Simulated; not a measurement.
**AlH3Cl (doublet): one geometry, many settings at distance Al1–H4 along a hydrogen transfer = 2.413 Å**

What do other methods and options give for AlH3Cl (doublet) at this geometry, and how long do they take?

Method: the settings change from run to run; program: unnamed code, Gaussian basis.

13 further runs of the same task are left out: 9 for a known fault of the program, 1 for a mislabelled method, 1 that didn't finish, 2 set aside as unsound or not needed.

**1. What is computed**

The geometry derives from fragments relaxed apart (PBE0/def2-TZVP) and kept rigid, so it is no stationary point. A hydrogen atom is moved between rigid fragments.

5 atoms, charge 0, spin multiplicity 2.

Atoms are counted from 1 here; the program's logs count them from 0.

Bond lengths: Al1–H2 1.586 Å, Al1–H3 1.586 Å, H4–Cl5 1.350 Å. Angles: H2–Al1–H3 120.0°.

**2. CASCI(5,5)/STO-3G**

in.yaml reads:

```yaml
crystal:
  periodic: [false, false, false]
  atoms:
    - {symbol: Al, position_ang: [-2.050821, 0.000000, 0.000000]}
    - {symbol: H, position_ang: [-2.843744, 1.373384, 0.000000]}
    - {symbol: H, position_ang: [-2.843744, -1.373384, 0.000000]}
    - {symbol: H, position_ang: [0.362179, 0.000000, 0.000000]}
    - {symbol: Cl, position_ang: [1.712179, 0.000000, 0.000000]}
basis:
  gaussian: {orbitals: STO-3G}
magnetization: {spin_polarized: false, initial_magnetization: 1}
correlation: {active_space: {window: {electrons: 5, orbitals: 5}, fixed_orbitals: true, states: [{multiplicity: 2, weights: [0.5, 1]}]}}
```

Launch:

```
dft run in.yaml --threads 1 --pin off --events-out ev --progress --plain --max-ram 2393MiB
```

What it wrote:

```text
Functional definition: HF
  name "HF"
  cite "Fock, Z. Phys. 61, 126 (1930) doi:10.1007/BF01340294"
  parent pbe
  exchange = exact_x
  correlation = 0
328 factors; integrals over basis functions are off by at most 4.3e-8 eV
mean field evaluation 1: about -18916.0454 eV, gradient 1.5e1 eV
mean field evaluation 2: about -18916.0550 eV, gradient 1.5e1 eV
mean field evaluation 4: about -18917.7648 eV, gradient 7.8e-1 eV
mean field evaluation 8: about -18917.7738 eV, gradient 3.3e-6 eV
mean field -18917.77383870 eV, -695.2153656444 hartree, gradient 1.2e-6 eV, S^2 0.750000; 0 other end points of the search recorded, 0 dependent functions left out
reference -18917.77383870 eV, -695.2153656444 hartree; 17, 16 occupied and 4, 5 virtual orbitals, 328 factors
state -18917.80006373 eV, -695.2163293966 hartree
state -18913.45332149 eV, -695.0565895657 hartree
Total energy: -18914.90223557 eV, -695.1098361760 hartree
```

Run time: 0.21 s. Hardware: 1 thread of Arm Neoverse N1, shared host.

From the report: 24 determinants; active occupations (of the averaged states) 2.00, 1.99, 0.67, 0.34, 0.00.

**3. CCSD on ROHF/cc-pVDZ**

Edit in.yaml of step 2 so:

```diff
@@ -9,4 +9,5 @@
 basis:
-  gaussian: {orbitals: STO-3G}
+  gaussian: {orbitals: cc-pVDZ}
 magnetization: {spin_polarized: false, initial_magnetization: 1}
-correlation: {active_space: {window: {electrons: 5, orbitals: 5}, fixed_orbitals: true, states: [{multiplicity: 2, weights: [0.5, 1]}]}}
+hamiltonian: {pseudopotentials: {relativity: scalar}}
+correlation: {method: ccsd, electrons: valence}
```

Launched as before.

What it wrote, shortened:

```text
Functional definition: HF
  name "HF"
  cite "Fock, Z. Phys. 61, 126 (1930) doi:10.1007/BF01340294"
  parent pbe
[...]
505 factors; integrals over basis functions are off by at most 1.0e-3 eV
[...]
mean field -19177.08632356 eV, -704.7449236950 hartree, gradient 1.7e-6 eV, S^2 0.750000; 1 other end points of the search recorded, 0 dependent functions left out
determinant -19177.08632356 eV, -704.7449236950 hartree, with singles and doubles -19183.71377445 eV, -704.9884780229 hartree
determinant -19174.77401156 eV, -704.6599477962 hartree, with singles and doubles -19181.73510408 eV, -704.9157632280 hartree
10 core orbitals not correlated: weight in the atoms' cores, before any rotation towards them, 1.000 or more for the frozen orbitals, at most 0.000 for the correlated occupied ones
reference -19177.08632356 eV, -704.7449236950 hartree; 7, 6 occupied and 34, 35 virtual orbitals, 505 factors
second order -5.64991457 eV of doubles, -0.01982874 eV of singles
cycle   1  -6.62749353 eV  change   -4.3e-5 eV  update   3.9e-4
[...]
cycle   7  -6.62755358 eV  change   -1.9e-6 eV  update   1.3e-6
Total energy: -19183.71387715 eV, -704.9884817968 hartree
Relativity: scalar
```

Run time: 3.4 s. Hardware: 1 thread of Arm Neoverse N1, shared host.

From the report: correlation -6.6276 eV; T1 0.014; largest double amplitude 0.04.

**4. CCSD on ROHF/cc-pVDZ**

Edit in.yaml of step 3 so:

```diff
@@ -11,3 +11,2 @@
 magnetization: {spin_polarized: false, initial_magnetization: 1}
-hamiltonian: {pseudopotentials: {relativity: scalar}}
-correlation: {method: ccsd, electrons: valence}
+correlation: {method: ccsd, electrons: outside_noble_gas}
```

Launched as before.

What it wrote, shortened:

```text
Functional definition: HF
  name "HF"
  cite "Fock, Z. Phys. 61, 126 (1930) doi:10.1007/BF01340294"
  parent pbe
[...]
506 factors; integrals over basis functions are off by at most 1.0e-3 eV
[...]
mean field -19132.52151360 eV, -703.1071971358 hartree, gradient 1.7e-6 eV, S^2 0.750000; 1 other end points of the search recorded, 0 dependent functions left out
determinant -19132.52151360 eV, -703.1071971358 hartree, with singles and doubles -19139.14462030 eV, -703.3505918178 hartree
determinant -19130.21128204 eV, -703.0222976921 hartree, with singles and doubles -19137.16781091 eV, -703.2779454127 hartree
10 core orbitals not correlated: weight in the atoms' cores, before any rotation towards them, 1.000 or more for the frozen orbitals, at most 0.000 for the correlated occupied ones
reference -19132.52151360 eV, -703.1071971358 hartree; 7, 6 occupied and 34, 35 virtual orbitals, 506 factors
second order -5.64563390 eV of doubles, -0.01966422 eV of singles
cycle   1  -6.62314995 eV  change   -4.3e-5 eV  update   3.9e-4
[...]
cycle   7  -6.62320974 eV  change   -1.9e-6 eV  update   1.3e-6
Total energy: -19139.14472334 eV, -703.3505956045 hartree
```

It took 3.3 s on 1 thread of Arm Neoverse N1, shared host.

From the report: correlation -6.6232 eV; T1 0.014; largest double amplitude 0.04.

**5. NEVPT2(5,4)/cc-pVDZ**

Edit in.yaml of step 4 so:

```diff
@@ -11,2 +11,2 @@
 magnetization: {spin_polarized: false, initial_magnetization: 1}
-correlation: {method: ccsd, electrons: outside_noble_gas}
+correlation: {method: sc_nevpt2, electrons: outside_noble_gas, active_space: {window: {electrons: 5, orbitals: 4}}}
```

The command is unchanged.

What it wrote:

```text
Functional definition: HF
  name "HF"
  cite "Fock, Z. Phys. 61, 126 (1930) doi:10.1007/BF01340294"
  parent pbe
  exchange = exact_x
  correlation = 0
506 factors; integrals over basis functions are off by at most 1.0e-3 eV
mean field evaluation 1: about -19131.3675 eV, gradient 1.3e1 eV
mean field evaluation 2: about -19131.3916 eV, gradient 1.3e1 eV
mean field evaluation 4: about -19132.4990 eV, gradient 1.3e0 eV
mean field evaluation 8: about -19132.5215 eV, gradient 1.3e-3 eV
mean field -19132.52151360 eV, -703.1071971358 hartree, gradient 1.7e-6 eV, S^2 0.750000; 0 other end points of the search recorded, 0 dependent functions left out
reference -19132.52151360 eV, -703.1071971358 hartree; 17, 16 occupied and 34, 35 virtual orbitals, 506 factors
state -19133.00559063 eV, -703.1249866388 hartree
state -19133.00559063 eV, -703.1249866388 hartree; corrected -19138.20066553 eV, -703.3159021199 hartree
Total energy: -19138.20066553 eV, -703.3159021199 hartree
```

Run time: 3.3 s. Hardware: 1 thread of Arm Neoverse N1, shared host.

From the report: 24 determinants; active occupations 2.00, 1.97, 1.00, 0.02.

**6. All runs side by side**

Where basis and cores are those of an earlier UCCSDT(Q)/cc-pVDZ run (-19139.2807 eV), and the state is the same kind, the miss against it is given.

| level | correlated | functions | energy (eV) | from UCCSDT(Q) (meV) | time |
| --- | --- | --- | --- | --- | --- |
| CASCI(5,5)/STO-3G (mean of several states) |  | 21 | -18914.9022 |  | 0.21 s |
| CCSD on ROHF/cc-pVDZ (relativity set) | valence | 51 | -19183.7139 |  | 3.4 s |
| CCSD on ROHF/cc-pVDZ | outside noble gas | 51 | -19139.1447 | 136.0 | 3.3 s |
| NEVPT2(5,4)/cc-pVDZ | outside noble gas | 51 | -19138.2007 | 1080.1 | 3.3 s |

**7. What came out**

| quantity | value |
| --- | --- |
| runs | 4 |
| quickest | CASCI(5,5)/STO-3G (mean of several states), 0.21 s |
| slowest | CCSD on ROHF/cc-pVDZ (relativity set), 3.4 s |

Total energies in different bases, with other cores or another treatment of relativity can't be set against each other. CCSD on ROHF/cc-pVDZ (relativity set) took 16 times as long as CASCI(5,5)/STO-3G (mean of several states); the jobs differ in more than the method. Among the correlated runs with a miss given, it spans +136 to +1080 meV.
